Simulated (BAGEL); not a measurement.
**PBE0/def2-SVPD (density fitting with cc-pvqz-jkfit) run of C3H4 (propyne)**

We compute the energy of C3H4 (propyne). 

The results are computed with BAGEL 1.2.2.

11 further runs of the same task are left out: 11 that didn't finish.

**The experiment to reproduce.**

NIST CCCBDB quotes, for the gas: dipole moment 0.78 D.

How close the calculation comes is told below.

### Step 1. The system as given

The species is C3H4 (7 atoms), meant as a singlet with charge 0. As SMILES, `C#CC`. Geometry: relaxed at PBE0-D4/def2-TZVP.

Bond lengths: C1–C2 1.200 Å, C2–C3 1.449 Å, C1–H4 1.064 Å, C3–H5 1.093 Å, C3–H6 1.093 Å, C3–H7 1.093 Å. Angles: C1–C2–C3 180.0°, C2–C1–H4 180.0°, C2–C3–H5 110.9°, C2–C3–H6 110.9°, C2–C3–H7 110.9°, H5–C3–H6 108.0°, H5–C3–H7 108.0°, H6–C3–H7 108.0°.

### Step 2. The energy at PBE0/def2-SVPD (density fitting with cc-pvqz-jkfit)

Input file input.json:

```json
{ "bagel": [

{
  "title": "molecule",
  "basis": "def2-svpd.json",
  "df_basis": "cc-pvqz-jkfit",
  "angstrom": true,
  "geometry": [
    { "atom": "C", "xyz": [   -1.347190,   -0.669570,   -0.791960 ] },
    { "atom": "C", "xyz": [   -0.396330,   -0.196990,   -0.233110 ] },
    { "atom": "C", "xyz": [    0.752130,    0.373790,    0.442180 ] },
    { "atom": "H", "xyz": [   -2.190260,   -1.088470,   -1.287720 ] },
    { "atom": "H", "xyz": [    1.261230,    1.096880,   -0.199350 ] },
    { "atom": "H", "xyz": [    0.449670,    0.887820,    1.357540 ] },
    { "atom": "H", "xyz": [    1.470770,   -0.403460,    0.712420 ] }
  ]
},
{ "title": "ks", "xc_func": "pbe0" },
{ "title": "print", "file": "orbitals.molden", "orbitals": true }

]}
```

The basis set def2-SVPD is read from a file made from the Basis Set Exchange's data (not shown).

The run is started by

```sh
$ BAGEL_NUM_THREADS=1 BAGEL input.json > input.out
```

Log:

```text
* using 1 threads per process

  ===============================================================
  ===============================================================

  *** Geometry ***

  { "atom" : "C", "xyz" : [     -2.545820,     -1.265304,     -1.496588 ] },
  { "atom" : "C", "xyz" : [     -0.748955,     -0.372257,     -0.440514 ] },
  { "atom" : "C", "xyz" : [      1.421320,      0.706361,      0.835599 ] },
  { "atom" : "H", "xyz" : [     -4.138992,     -2.056910,     -2.433438 ] },
  { "atom" : "H", "xyz" : [      2.383379,      2.072803,     -0.376717 ] },
  { "atom" : "H", "xyz" : [      0.849753,      1.677737,      2.565379 ] },
  { "atom" : "H", "xyz" : [      2.779352,     -0.762429,      1.346279 ] },

  Number of auxiliary basis functions:      522

  Since a DF basis is specified, we compute 2- and 3-index integrals:
    o Being stored without compression. Storage requirement is 0.035 GB

  Number of basis functions:       92
  Number of electrons      :       22

    * METHOD: MOLECULE                             0.26

  *** Kohn-Sham DFT ***

    * Removing 10836 points whose weight is below 1.00e-10
    * Grid points: 93506

  === Nuclear Repulsion ===
    58.9453437816

       - DIIS with orbital gradients will be used.

  === KS iteration (pbe0 / def2-svpd.json) ===
      0        -94.31490567          0.11872757           0.25
      1        -98.51606757          0.15848073           0.25
      2       -100.06568099          0.12988509           0.25
      3       -112.85151778          0.08602934           0.25
      4       -116.01679715          0.03802456           0.26
      5       -115.89150813          0.03957683           0.26
      6       -116.05268831          0.03402920           0.27
      7       -116.16472612          0.02762645           0.27
      8       -116.39326090          0.00957923           0.26
      9       -116.42215132          0.00149683           0.28
     10       -116.42288313          0.00017965           0.26
     11       -116.42289458          0.00002504           0.25
     12       -116.42289478          0.00000520           0.26
     13       -116.42289479          0.00000038           0.27
     14       -116.42289479          0.00000016           0.26
     15       -116.42289479          0.00000001           0.26
    * SCF iteration converged.

    * Permanent dipole moment:
           (   -0.253178,    -0.125890,    -0.148842) a.u.

    * METHOD: KS                                   4.62

    * METHOD: PRINT                                0.02

  ===============================================================
```

Run time: 5.1 s. Hardware: 1 thread of Arm Neoverse V1, shared host; peak memory 0.4 GiB.

### Step 3. Summary of results

Level: PBE0/def2-SVPD (density fitting with cc-pvqz-jkfit).

```
     quantity          value
 total energy  -116.42289 Eh
dipole moment         0.81 D
  HOMO energy       -7.75 eV
  LUMO energy        0.82 eV
HOMO–LUMO gap        8.57 eV
```

What this shows: Experiment gives 0.78 D for the dipole moment (NIST CCCBDB), so the computed value is 0.03 D (4 %) too high.
